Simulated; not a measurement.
# Property card for LiTaO₃

LiTaO$_{3}$:
```
LiTaO3
1.0
    2.56942     1.48345     4.58867
   -2.56942     1.48345     4.58867
    0.00000    -2.96691     4.58867
Li Ta O
2 2 6
Direct
  0.28213   0.28213   0.28213
  0.78213   0.78213   0.78213
  0.99905   0.99905   0.99905
  0.49905   0.49905   0.49905
  0.61726   0.22519   0.86456
  0.22519   0.86456   0.61726
  0.86456   0.61726   0.22519
  0.11726   0.36456   0.72519
  0.72519   0.11726   0.36456
  0.36456   0.72519   0.11726
```

Space group R3c (No. 161); conventional cell a = 5.1388 Å, b = 5.1388 Å, c = 13.7660 Å, α = 90.00°, β = 90.00°, γ = 120.00°.

Method: PBEsol in a plane-wave PAW code. Structure relaxed to zero pressure with the same functional. Other levels are named where they apply.

### Cell and energy

```yaml
volume_per_atom: 10.49 Å³
density: 7.47 g/cm³
Formation energy from the elements (no fitted shifts): -263 kJ/mol of atoms
```

### Electronic structure

```yaml
band_gap: 3.79 eV (indirect)
valence_band_maximum: off the standard path, at k = (0.135, 0.167, 0.177) in fractions of the reciprocal vectors
conduction_band_minimum: at Γ
smallest_direct_gap_on_the_standard_path: 3.82 eV
Electron effective mass, band 1 of 2 at the edge: 2.3 along x, 0.57 along z (mₑ)
Electron effective mass, band 2 of 2 at the edge: 1.1 along x, 0.57 along z (mₑ)
HSE06 gap on the PBEsol cell: 5.37 eV
Gap with spin–orbit coupling: 3.67 eV
```

### Mechanics

```yaml
Bulk modulus (Birch–Murnaghan fit): 122 GPa
Pressure derivative B′: 5.3
Elastic constants (relaxed ions, GPa): C11 = 231, C12 = 50.2, C13 = 82.8, C14 = -10.2, C33 = 273, C44 = 94.0
mechanical_stability: stable (all eigenvalues of C positive)
hill_bulk_and_shear_moduli: 128 and 89.7 GPa
Young's modulus: 218 GPa
Poisson's ratio: 0.22
debye_temperature_from_the_elastic_constants: 521 K
Piezoelectric stress constants (proper, relaxed ions, C/m²): e15 = e24 = 2.72, e16 = e21 = -2.03, e22 = 2.03, e31 = e32 = -0.13, e33 = 1.58
```

### Dielectric response

```yaml
Electronic dielectric constant ε∞ (DFPT): 5.06 (xx = yy), 5.18 (zz)
Static dielectric constant ε0 (ions relaxed, cell fixed): 42.5 (xx = yy), 38.5 (zz)
Born charges (a third of the trace): Li +1.12, Ta +7.31, O -2.81 e
Largest static χ(2) component: 35 pm/V
```

### Phonons

```yaml
Highest zone-centre frequency (without LO–TO term): 905 cm⁻¹
zone_centre_stability: no imaginary mode at Γ
dynamical_stability_on_the_path: stable (no imaginary branch)
zero_point_energy: 67.7 meV/atom
Vibrational entropy at 300 K: 18.7 J/(K·mol of atoms)
```

Measured values beside these (the calculation is for a static lattice, so differences also hold thermal and zero-point effects unless the basis says static lattice):

```tsv
quantity	measured	PBEsol	basis and source
gap (eV)	3.93	3.79 (3.67 with spin–orbit coupling); HSE06 5.37	experimental column, as cited; temperature not stated; as given in arXiv:1204.4024
ΔH_f (eV/atom)	-2.94	-2.73	room temperature; 298 K; as given in Amanda Wang, Ryan Kingsbury, Matthew McDermott et al., Scientific Reports (2021), doi:10.1038/s41598-021-94550-5
```

The PBEsol relaxation kept the symmetry of its start. The run is not spin-polarised. Signs of piezoelectric constants follow the polarity of the cell as given. The references are the lowest solids computed at this level, not always the standard phases (solids in place of the gases). Scalar-relativistic: spin–orbit coupling is off unless named, which matters more the heavier the elements.

Potentials: the earlier of the program's two PAW sets. The files were generated under PBE; for other functionals the program regenerates the frozen cores, and for LDA and PBEsol the local potential too.
